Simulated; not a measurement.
# CHSi (doublet): wave-function methods side by side at scale of all distances = 0.882, 6-31G, part 2 of 2

Gaussian basis; 6-31G, core rule «outside noble gas», up to 6 orbitals frozen. The steps go on from the part before.

## Step 12: CASSCF and NEVPT2, 3 electrons in 3 orbitals

The input, in.yaml:

```yaml
crystal:
  periodic: [false, false, false]
  atoms:
    - {symbol: Si, position_ang: [0.000000, 0.000000, 1.306632]}
    - {symbol: C, position_ang: [0.000000, 0.000000, -0.177290]}
    - {symbol: H, position_ang: [0.000000, 0.000000, -1.129341]}
basis:
  gaussian: {orbitals: 6-31G}
magnetization: {spin_polarized: false, initial_magnetization: 1}
correlation: {method: sc_nevpt2, electrons: outside_noble_gas, active_space: {window: {electrons: 3, orbitals: 3}}}
```

Launch:

```sh
$ dft run in.yaml --threads 1 --pin off --events-out ev --progress --plain --max-ram 2393MiB
```

The program printed (excerpt; [...] marks lines left out):

```text
Functional definition: HF
  name "HF"
  cite "Fock, Z. Phys. 61, 126 (1930) doi:10.1007/BF01340294"
  parent pbe
[...]
299 factors; integrals over basis functions are off by at most 2.3e-4 eV
[...]
mean field -8901.78514067 eV, -327.1345700729 hartree, gradient 2.9e-6 eV, S^2 0.750000; 6 other end points of the search recorded, 0 dependent functions left out
reference -8901.78514067 eV, -327.1345700729 hartree; 11, 10 occupied and 13, 14 virtual orbitals, 299 factors
state -8902.34810466 eV, -327.1552586180 hartree
state -8902.34810466 eV, -327.1552586180 hartree; corrected -8904.76443637 eV, -327.2440571706 hartree
state -8902.03757293 eV, -327.1438467875 hartree
state -8902.03757293 eV, -327.1438467875 hartree; corrected -8904.80541428 eV, -327.2455630808 hartree
state -8902.03757293 eV, -327.1438467875 hartree; corrected -8904.80541428 eV, -327.2455630808 hartree
the orbitals are reached from a further start. From the first start the search ends at -8902.34810403 eV, -327.1552585950 hartree
WARN: the results are in doubt because another end's mean lies 0.311 eV lower, and its corrected mean 0.041 eV higher
Total energy: -8904.80541428 eV, -327.2455630808 hartree
In doubt: another end's mean lies 0.311 eV lower, and its corrected mean 0.041 eV higher
```

Run time: 0.6 s. Hardware: 1 thread of Arm Neoverse V1, shared host.

From the report: 4 determinants; active occupations 1.97, 1.00, 0.03. The program marks this result as in doubt; its last lines say why.

## Step 13: CASSCF and MRCISD+Q, 9 electrons in 9 orbitals

Changes to in.yaml since step 12:

```diff
@@ -9,2 +9,2 @@
 magnetization: {spin_polarized: false, initial_magnetization: 1}
-correlation: {method: sc_nevpt2, electrons: outside_noble_gas, active_space: {window: {electrons: 3, orbitals: 3}}}
+correlation: {method: fic_mrcisd_q, electrons: outside_noble_gas, active_space: {window: {electrons: 9, orbitals: 9}, shells: [{species: C, l: s, shell: 2}, {species: C, l: p, shell: 2}, {species: H, l: s, shell: 1}, {species: Si, l: s, shell: 3}, {species: Si, l: p, shell: 3}]}}
```

The command is unchanged.

The program printed (excerpt; [...] marks lines left out):

```text
Functional definition: HF
  name "HF"
  cite "Fock, Z. Phys. 61, 126 (1930) doi:10.1007/BF01340294"
  parent pbe
[...]
497 factors; integrals over basis functions are off by at most 4.4e-8 eV
[...]
mean field -8901.78527408 eV, -327.1345749758 hartree, gradient 3.0e-6 eV, S^2 0.750000; 6 other end points of the search recorded, 0 dependent functions left out
reference -8901.78527408 eV, -327.1345749758 hartree; 11, 10 occupied and 13, 14 virtual orbitals, 497 factors
state -8904.28185456 eV, -327.2263226162 hartree
contracted CI cycle   1: correlation 0.00000000 eV, 0.0000000000 hartree, residual 7.24e0 eV
contracted CI cycle   2: correlation -0.98533939 eV, -0.0362105548 hartree, residual 1.73e0 eV
contracted CI cycle   3: correlation -1.03629433 eV, -0.0380831141 hartree, residual 4.11e-1 eV
contracted CI cycle   4: correlation -1.03922100 eV, -0.0381906672 hartree, residual 1.08e-1 eV
contracted CI cycle   5: correlation -1.03943702 eV, -0.0381986058 hartree, residual 2.81e-2 eV
contracted CI cycle   6: correlation -1.03945145 eV, -0.0381991363 hartree, residual 7.41e-3 eV
contracted CI cycle   7: correlation -1.03945237 eV, -0.0381991702 hartree, residual 1.90e-3 eV
contracted CI cycle   8: correlation -1.03945243 eV, -0.0381991723 hartree, residual 4.69e-4 eV
state -8904.28185456 eV, -327.2263226162 hartree; corrected -8905.34640349 eV, -327.2654440678 hartree
Total energy: -8905.34640349 eV, -327.2654440678 hartree
Checks for a lower state left out: starts, orbital_swaps
```

Wall time 5.5 s (1 thread of Arm Neoverse V1, shared host); peak memory 0.32 GiB.

From the report: 3,960 determinants; active occupations 1.98, 1.98, 1.97, 1.94, 0.99, 0.07, 0.04, 0.02, 0.02.

## Step 14: CASSCF and NEVPT2, 9 electrons in 9 orbitals

The input, in.yaml:

```yaml
crystal:
  periodic: [false, false, false]
  atoms:
    - {symbol: Si, position_ang: [0.000000, 0.000000, 1.306632]}
    - {symbol: C, position_ang: [0.000000, 0.000000, -0.177290]}
    - {symbol: H, position_ang: [0.000000, 0.000000, -1.129341]}
basis:
  gaussian: {orbitals: 6-31G}
magnetization: {spin_polarized: false, initial_magnetization: 1}
correlation: {method: sc_nevpt2, electrons: outside_noble_gas, active_space: {window: {electrons: 9, orbitals: 9}, shells: [{species: C, l: s, shell: 2}, {species: C, l: p, shell: 2}, {species: H, l: s, shell: 1}, {species: Si, l: s, shell: 3}, {species: Si, l: p, shell: 3}]}}
```

Launched as before.

The program printed:

```text
Functional definition: HF
  name "HF"
  cite "Fock, Z. Phys. 61, 126 (1930) doi:10.1007/BF01340294"
  parent pbe
  exchange = exact_x
  correlation = 0
497 factors; integrals over basis functions are off by at most 4.4e-8 eV
mean field evaluation 1: about -8896.6185 eV, gradient 3.2e1 eV
mean field evaluation 2: about -8896.6239 eV, gradient 3.2e1 eV
mean field evaluation 4: about -8901.3090 eV, gradient 1.0e1 eV
mean field evaluation 8: about -8901.7853 eV, gradient 2.2e-3 eV
mean field evaluation 16: about -8900.6070 eV, gradient 3.3e-4 eV
mean field evaluation 32: about -8901.7853 eV, gradient 5.7e-6 eV
mean field -8901.78527408 eV, -327.1345749758 hartree, gradient 3.0e-6 eV, S^2 0.750000; 6 other end points of the search recorded, 0 dependent functions left out
reference -8901.78527408 eV, -327.1345749758 hartree; 11, 10 occupied and 13, 14 virtual orbitals, 497 factors
state -8904.28185456 eV, -327.2263226162 hartree
state -8904.28185456 eV, -327.2263226162 hartree; corrected -8905.05370795 eV, -327.2546877050 hartree
Total energy: -8905.05370795 eV, -327.2546877050 hartree
Checks for a lower state left out: starts, orbital_swaps
```

Run time: 3.6 s. Hardware: 1 thread of Arm Neoverse V1, shared host.

From the report: 3,960 determinants; active occupations 1.98, 1.98, 1.97, 1.94, 0.99, 0.07, 0.04, 0.02, 0.02.

## Step 15: Full CI

The input, in.yaml:

```yaml
crystal:
  periodic: [false, false, false]
  atoms:
    - {symbol: Si, position_ang: [0.000000, 0.000000, 1.306632]}
    - {symbol: C, position_ang: [0.000000, 0.000000, -0.177290]}
    - {symbol: H, position_ang: [0.000000, 0.000000, -1.129341]}
basis:
  gaussian: {orbitals: 6-31G}
magnetization: {spin_polarized: false, initial_magnetization: 1}
correlation: {method: fci, electrons: outside_noble_gas}
```

Launched as before.

The program printed (excerpt; [...] marks lines left out):

```text
Functional definition: HF
  name "HF"
  cite "Fock, Z. Phys. 61, 126 (1930) doi:10.1007/BF01340294"
  parent pbe
[...]
497 factors; integrals over basis functions are off by at most 4.4e-8 eV
[...]
mean field -8901.78527408 eV, -327.1345749758 hartree, gradient 3.0e-6 eV, S^2 0.750000; 6 other end points of the search recorded, 0 dependent functions left out
[...]
determinant -8901.78527408 eV, -327.1345749758 hartree, with singles and doubles -8905.23358890 eV, -327.2612982080 hartree
determinant -8900.61466135 eV, -327.0915557512 hartree, with singles and doubles -8905.02964600 eV, -327.2538034446 hartree
determinant -8901.78527408 eV, -327.1345749758 hartree, with singles and doubles -8905.23427628 eV, -327.2613234687 hartree
determinant -8900.61466135 eV, -327.0915557512 hartree, with singles and doubles -8905.03197443 eV, -327.2538890128 hartree
6 core orbitals not correlated: weight in the atoms' cores, before any rotation towards them, 1.000 or more for the frozen orbitals, at most 0.000 for the correlated occupied ones
reference -8901.78527408 eV, -327.1345749758 hartree; 5, 4 occupied and 13, 14 virtual orbitals, 497 factors
state -8905.36498636 eV, -327.2661269754 hartree
Total energy: -8905.36498636 eV, -327.2661269754 hartree
```

Wall time 95 s (1 thread of Arm Neoverse V1, shared host); peak memory 0.86 GiB.

From the report: 6,554,240 determinants, symmetry B1.

## Step 16: How many determinants matter

Natural occupations of the FCI state about the gap (report; correlated orbitals 1 to 10): 1.978, 1.975, 1.940, 1.923, 0.985, 0.078, 0.045, 0.024, 0.017, 0.009. The count of effectively unpaired electrons, Σ n²(2 − n)², is 1.07; a single determinant of this spin has 1.

## Step 17: All levels against the top one

The yardstick is full CI for this spin, exact in this basis with these frozen cores. Rows without a time come out of other runs: HF, MP2 and CCSD of CCSD(T), CCSDT of CCSDT(Q), CASSCF and MRCISD of the multireference runs. The times of RCCSD(T), UCCSD(T) include forces.

Differences are taken before rounding.

| method | energy from the lowest RHF (meV) | from FCI (meV) | time |
| --- | --- | --- | --- |
| RHF | 0.0 | +3579.8 |  |
| UHF | -51.0 | +3528.9 |  |
| RMP2 | -2928.5 | +651.3 |  |
| UMP2 | -2896.5 | +683.3 |  |
| CISD | -3258.4 | +321.4 | 0.72 s |
| RCCSD | -3449.0 | +130.8 |  |
| UCCSD | -3452.7 | +127.1 |  |
| RCCSD(T) | -3548.3 | +31.6 | 1.2 s |
| UCCSD(T) | -3547.9 | +32.0 | 2.2 s |
| BCCD(T) | -3547.4 | +32.4 | 1.1 s |
| RCCSDT | -3568.0 | +11.8 |  |
| UCCSDT | -3568.4 | +11.4 |  |
| CISDTQ | -3565.9 | +13.9 | 7 s |
| RCCSDT(Q) | -3578.3 | +1.5 | 3.9 s |
| UCCSDT(Q) | -3578.7 | +1.2 | 5.5 s |
| RCCSDTQ | -3578.9 | +0.9 | 33 s |
| CASSCF pair | -563.0 | +3016.9 |  |
| MRCISD pair | -3341.2 | +238.7 |  |
| MRCISD+Q pair | -3534.5 | +45.4 | 0.99 s |
| CASSCF valence | -2496.7 | +1083.1 |  |
| NEVPT2 valence | -3268.6 | +311.3 | 3.6 s |
| MRCISD valence | -3536.2 | +43.7 |  |
| MRCISD+Q valence | -3561.3 | +18.6 | 5.5 s |
| FCI | -3579.8 | 0 | 95 s |

Among the levels timed on like hardware and quicker than the yardstick, those that no quicker one beats, quickest first: CISD (0.72 s, +321.4 meV); MRCISD+Q pair (0.99 s, +45.4 meV); BCCD(T) (1.1 s, +32.4 meV); RCCSD(T) (1.2 s, +31.6 meV); RCCSDT(Q) (3.9 s, +1.5 meV); UCCSDT(Q) (5.5 s, +1.2 meV); RCCSDTQ (33 s, +0.9 meV).

Not comparable, so not listed: CASSCF and NEVPT2, 3 electrons in 3 orbitals (they don't share determinant, frozen orbitals or solution with the rows shown, or repeat one).

## Step 18: Outcome

This closing draws on all 2 parts.

| quantity | value |
| --- | --- |
| FCI below the RHF energy | -3.5798 eV |
| RMP2 from FCI | +651.3 meV |
| UMP2 from FCI | +683.3 meV |
| RCCSD from FCI | +130.8 meV |
| RCCSD(T) from FCI | +31.6 meV |
| UCCSD(T) from FCI | +32.0 meV |
| RCCSDT(Q) from FCI | +1.5 meV |
| UCCSDT(Q) from FCI | +1.2 meV |
| MRCISD+Q pair from FCI | +45.4 meV |
| NEVPT2 valence from FCI | +311.3 meV |
| MRCISD+Q valence from FCI | +18.6 meV |
| levels within 1 kcal/mol (43 meV) | RCCSD(T), UCCSD(T), BCCD(T), RCCSDT, UCCSDT, CISDTQ, RCCSDT(Q), UCCSDT(Q), RCCSDTQ, MRCISD+Q valence |
| T1 diagnostic | 0.019 |
| effectively unpaired electrons | 1.07 |

What this shows: RCCSD(T) misses by +31.6 meV, 0.9 % of the correlation energy. One determinant dominates. Of the multireference levels listed MRCISD+Q valence comes nearest in total energy (+18.6 meV), which doesn't show that its space is the better one. These misses are within one basis, not against nature; the frozen cores of restricted and unrestricted runs differ, which can shift their rows.

For cost: RCCSDTQ gets within 0.9 meV in 33 s, where FCI took 95 s; the quickest level in the cost chart, CISD, takes 0.72 s and misses by 321.4 meV.
